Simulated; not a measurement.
# CHSi (doublet): one geometry, many settings

Aim: run CHSi (doublet) at one geometry under a spread of methods and options, and see what each costs and gives.

Method: the settings change from run to run; program: unnamed code, Gaussian basis.

16 further runs of the same task are left out: 7 that didn't finish, 9 set aside as unsound or not needed.

## Step 1: What is computed

The geometry is a PBE0/def2-TZVP stationary point (not a proven minimum).

3 atoms, charge 0, spin multiplicity 2.

Atoms are counted from 1 here; the program's logs count them from 0.

Bond lengths: Si1–C2 1.682 Å, C2–H3 1.079 Å. Angles: Si1–C2–H3 180.0°.

## Step 2: BCCD on UHF/6-31G

Input file in.yaml:

```yaml
crystal:
  periodic: [false, false, false]
  atoms:
    - {symbol: Si, position_ang: [0.000000, 0.000000, 1.481442]}
    - {symbol: C, position_ang: [0.000000, 0.000000, -0.201009]}
    - {symbol: H, position_ang: [0.000000, 0.000000, -1.280432]}
basis:
  gaussian: {orbitals: 6-31G}
magnetization: {spin_polarized: true, initial_magnetization: 1}
correlation: {method: bccd, electrons: outside_noble_gas}
scf: {lower_state_search: off}
```

On the command line:

```sh
$ dft run in.yaml --threads 1 --pin off --events-out ev --progress --plain --max-ram 2393MiB
```

Output:

```text
Functional definition: HF
  name "HF"
  cite "Fock, Z. Phys. 61, 126 (1930) doi:10.1007/BF01340294"
  parent pbe
  exchange = exact_x
  correlation = 0
these checks for a lower state are left out or cut short: stability, starts, cluster_reference, orbital_swaps, neighbouring_geometries, increment
299 factors; integrals over basis functions are off by at most 2.4e-4 eV
mean field evaluation 1: about -8902.6117 eV, gradient 1.0e1 eV
mean field evaluation 2: about -8902.6140 eV, gradient 1.0e1 eV
mean field evaluation 4: about -8903.3659 eV, gradient 1.5e0 eV
mean field evaluation 8: about -8903.4167 eV, gradient 5.8e-1 eV
mean field evaluation 16: about -8903.6149 eV, gradient 6.7e-5 eV
mean field -8903.61488503 eV, -327.2018119379 hartree, gradient 1.1e-6 eV, S^2 1.152865; 0 other end points of the search recorded, 0 dependent functions left out
6 core orbitals not correlated: weight in the atoms' cores, before any rotation towards them, 1.000 or more for the frozen orbitals, at most 0.000 for the correlated occupied ones
reference -8903.61488503 eV, -327.2018119379 hartree; 5, 4 occupied and 13, 14 virtual orbitals, 299 factors
second order -2.59903286 eV of doubles, -0.00000000 eV of singles
cycle   1  -3.04349643 eV  change   -4.4e-1 eV  update   9.5e-2
cycle   2  -3.47242755 eV  change   -4.3e-1 eV  update   6.6e-2
cycle   3  -3.60350518 eV  change   -1.3e-1 eV  update   4.6e-2
cycle   4  -3.58971170 eV  change    1.4e-2 eV  update   3.1e-2
cycle   5  -3.61241470 eV  change   -2.3e-2 eV  update   1.3e-2
cycle   6  -3.56871772 eV  change    4.4e-2 eV  update   6.6e-3
cycle   7  -3.58261136 eV  change   -1.4e-2 eV  update   2.8e-3
cycle   8  -3.57360939 eV  change    9.0e-3 eV  update   1.1e-3
cycle   9  -3.57907359 eV  change   -5.5e-3 eV  update   6.8e-4
cycle  10  -3.57788471 eV  change    1.2e-3 eV  update   3.2e-4
cycle  11  -3.57869913 eV  change   -8.1e-4 eV  update   1.9e-4
cycle  12  -3.57882996 eV  change   -1.3e-4 eV  update   6.6e-5
cycle  13  -3.57891494 eV  change   -8.5e-5 eV  update   2.3e-5
cycle  14  -3.57888890 eV  change    2.6e-5 eV  update   8.7e-6
cycle  15  -3.57888802 eV  change    8.8e-7 eV  update   3.5e-6
Total energy: -8907.19377305 eV, -327.3333336468 hartree
Checks for a lower state left out: stability, starts, cluster_reference, orbital_swaps, neighbouring_geometries, increment
```

It took 0.39 s on 1 thread of Arm Neoverse V2, shared host.

From the report: ⟨S²⟩ of the determinant 1.153 (pure doublet: 0.75); correlation -3.5789 eV; largest double amplitude 0.15.

## Step 3: MRCISD+Q(relaxed)(1,6)/6-31G

Input file in.yaml:

```yaml
crystal:
  periodic: [false, false, false]
  atoms:
    - {symbol: Si, position_ang: [0.000000, 0.000000, 1.481442]}
    - {symbol: C, position_ang: [0.000000, 0.000000, -0.201009]}
    - {symbol: H, position_ang: [0.000000, 0.000000, -1.280432]}
basis:
  gaussian: {orbitals: 6-31G}
magnetization: {spin_polarized: false, initial_magnetization: 1}
hamiltonian: {pseudopotentials: {relativity: scalar}}
correlation: {method: fic_mrcisd_q_relaxed, electrons: valence, active_space: {window: {electrons: 1, orbitals: 6}}}
```

The command is unchanged.

Output:

```text
Functional definition: HF
  name "HF"
  cite "Fock, Z. Phys. 61, 126 (1930) doi:10.1007/BF01340294"
  parent pbe
  exchange = exact_x
  correlation = 0
302 factors; integrals over basis functions are off by at most 2.4e-4 eV
mean field evaluation 1: about -8917.8496 eV, gradient 1.3e1 eV
mean field evaluation 2: about -8917.8519 eV, gradient 1.3e1 eV
mean field evaluation 4: about -8918.5309 eV, gradient 2.5e0 eV
mean field evaluation 8: about -8918.5738 eV, gradient 9.7e-2 eV
mean field evaluation 16: about -8916.3243 eV, gradient 1.8e-3 eV
mean field evaluation 32: about -8918.5750 eV, gradient 3.9e-3 eV
mean field evaluation 64: about -8910.5933 eV, gradient 6.0e0 eV
mean field -8918.57421692 eV, -327.7515572452 hartree, gradient 2.1e-6 eV, S^2 0.750000; 9 other end points of the search recorded, 0 dependent functions left out
reference -8918.57421692 eV, -327.7515572452 hartree; 11, 10 occupied and 13, 14 virtual orbitals, 302 factors
state -8918.57421692 eV, -327.7515572452 hartree
contracted CI cycle   1: correlation 0.00000000 eV, 0.0000000000 hartree, residual 1.32e1 eV
contracted CI cycle   2: correlation -3.26761082 eV, -0.1200824829 hartree, residual 3.08e0 eV
contracted CI cycle   3: correlation -3.54257962 eV, -0.1301873999 hartree, residual 1.19e0 eV
contracted CI cycle   4: correlation -3.58667867 eV, -0.1318080099 hartree, residual 4.85e-1 eV
contracted CI cycle   5: correlation -3.59452972 eV, -0.1320965308 hartree, residual 1.83e-1 eV
contracted CI cycle   6: correlation -3.59564635 eV, -0.1321375660 hartree, residual 5.87e-2 eV
contracted CI cycle   7: correlation -3.59575390 eV, -0.1321415186 hartree, residual 1.84e-2 eV
contracted CI cycle   8: correlation -3.59576289 eV, -0.1321418488 hartree, residual 5.31e-3 eV
contracted CI cycle   9: correlation -3.59576380 eV, -0.1321418823 hartree, residual 2.52e-3 eV
contracted CI cycle  10: correlation -3.59576404 eV, -0.1321418911 hartree, residual 1.43e-3 eV
contracted CI cycle  11: correlation -3.59576412 eV, -0.1321418941 hartree, residual 7.35e-4 eV
state -8918.57421692 eV, -327.7515572452 hartree; corrected -8922.54327334 eV, -327.8974173783 hartree
WARN: 5 active orbitals are nearly empty or full. The corrections depend on them more than the energy does, and are more stable in an active space without them
Total energy: -8922.54327334 eV, -327.8974173783 hartree
Relativity: scalar
```

Run time: 1.7 s. Hardware: 1 thread of Arm Neoverse V2, shared host.

From the report: 2 determinants; active occupations 1.00, 0.00, 0.00, 0.00, 0.00, 0.00. The report marks this result as in doubt.

## Step 4: CCSDT(Q)/6-31G

Input file in.yaml:

```yaml
crystal:
  periodic: [false, false, false]
  atoms:
    - {symbol: Si, position_ang: [0.000000, 0.000000, 1.481442]}
    - {symbol: C, position_ang: [0.000000, 0.000000, -0.201009]}
    - {symbol: H, position_ang: [0.000000, 0.000000, -1.280432]}
basis:
  gaussian: {orbitals: 6-31G, fitting: {mean_field: def2-universal-jkfit}}
magnetization: {spin_polarized: false, initial_magnetization: 1}
hamiltonian: {xc: {name: B3LYP}}
correlation: {method: ccsdt_q, electrons: valence}
accuracy: high
```

Launched as before.

Output:

```text
Functional definition: B3LYP
  name "B3LYP"
  cite "Stephens, Devlin, Chabalowski & Frisch, J. Phys. Chem. 98, 11623 (1994) doi:10.1021/j100096a001"
  cite "Becke, Phys. Rev. A 38, 3098 (1988) doi:10.1103/PhysRevA.38.3098"
  cite "Lee, Yang & Parr, Phys. Rev. B 37, 785 (1988) doi:10.1103/PhysRevB.37.785"
  cite "Vosko, Wilk & Nusair, Can. J. Phys. 58, 1200 (1980) doi:10.1139/p80-159"
  parameter a0 = 0.2
  parameter ax = 0.72
  parameter ac = 0.81
  exchange = (1 - a0 - ax)*slater_x + ax*b88_x + a0*exact_x
  correlation = (1 - ac)*vwn_rpa_c + ac*lyp_c
221 factors; integrals over basis functions are off by at most 3.1e-2 eV
mean field evaluation 1: about -8921.7652 eV, gradient 3.7e1 eV
mean field evaluation 2: about -8921.7649 eV, gradient 3.7e1 eV
mean field evaluation 4: about -8925.3988 eV, gradient 1.2e1 eV
mean field evaluation 8: about -8926.0131 eV, gradient 1.3e-1 eV
mean field evaluation 16: about -8926.0132 eV, gradient 4.3e-6 eV
mean field -8926.01317826 eV, -328.0249340320 hartree, gradient 3.2e-9 eV, S^2 0.750000; 0 other end points of the search recorded, 0 dependent functions left out
mean field evaluation 32: about -8903.3308 eV, gradient 5.7e-1 eV
6 core orbitals not correlated: weight in the atoms' cores, before any rotation towards them, 1.000 or more for the frozen orbitals, at most 0.000 for the correlated occupied ones
reference -8903.11087449 eV, -327.1832898922 hartree; 5, 4 occupied and 13, 14 virtual orbitals, 221 factors
second order -3.53049812 eV of doubles, -0.16635954 eV of singles
cycle   1  -3.76359203 eV  change   -7.4e-2 eV  update   8.4e-2
cycle   2  -4.02488565 eV  change   -2.6e-1 eV  update   4.1e-2
cycle   3  -4.19434451 eV  change   -1.7e-1 eV  update   2.2e-2
cycle   4  -4.19402132 eV  change    3.2e-4 eV  update   9.2e-3
cycle   5  -4.19847999 eV  change   -4.5e-3 eV  update   6.1e-3
cycle   6  -4.20213871 eV  change   -3.7e-3 eV  update   3.2e-3
cycle   7  -4.20305336 eV  change   -9.1e-4 eV  update   1.7e-3
cycle   8  -4.20327392 eV  change   -2.2e-4 eV  update   1.1e-3
cycle   9  -4.20355957 eV  change   -2.9e-4 eV  update   6.3e-4
cycle  10  -4.20377878 eV  change   -2.2e-4 eV  update   2.9e-4
cycle  11  -4.20402954 eV  change   -2.5e-4 eV  update   1.1e-4
cycle  12  -4.20404382 eV  change   -1.4e-5 eV  update   4.3e-5
cycle  13  -4.20404784 eV  change   -4.0e-6 eV  update   1.7e-5
cycle  14  -4.20403408 eV  change    1.4e-5 eV  update   7.9e-6
cycle  15  -4.20402740 eV  change    6.7e-6 eV  update   2.9e-6
cycle  16  -4.20402821 eV  change   -8.2e-7 eV  update   1.1e-6
cycle  17  -4.20402819 eV  change    2.4e-8 eV  update   5.5e-7
cycle  18  -4.20402814 eV  change    4.9e-8 eV  update   2.6e-7
cycle  19  -4.20402815 eV  change   -1.1e-8 eV  update   1.4e-7
cycle  20  -4.20402808 eV  change    7.0e-8 eV  update   7.3e-8
cycle  21  -4.20402804 eV  change    4.0e-8 eV  update   4.2e-8
cycle  22  -4.20402803 eV  change    6.5e-9 eV  update   3.0e-8
cycle  23  -4.20402803 eV  change    8.4e-9 eV  update   2.7e-8
cycle  24  -4.20402803 eV  change   -3.5e-9 eV  update   1.8e-8
cycle  25  -4.20402804 eV  change   -9.2e-9 eV  update   1.2e-8
cycle  26  -4.20402805 eV  change   -9.9e-9 eV  update   6.8e-9
cycle  27  -4.20402805 eV  change   -2.1e-9 eV  update   3.6e-9
cycle  28  -4.20402805 eV  change   6.0e-11 eV  update   1.8e-9
cycle  29  -4.20402805 eV  change  -2.0e-10 eV  update  9.2e-10
perturbative correction -0.02029662 eV, -0.0007458872 hartree
Total energy: -8907.33519917 eV, -327.3385309607 hartree
```

It took 4.6 s on 1 thread of Arm Neoverse V2, shared host.

From the report: correlation -4.2243 eV; T1 0.020; largest double amplitude 0.16. The orbitals are Kohn-Sham ones, so correlation energy and T1 don't compare with those on Hartree-Fock orbitals.

[end of part 1 of 2]
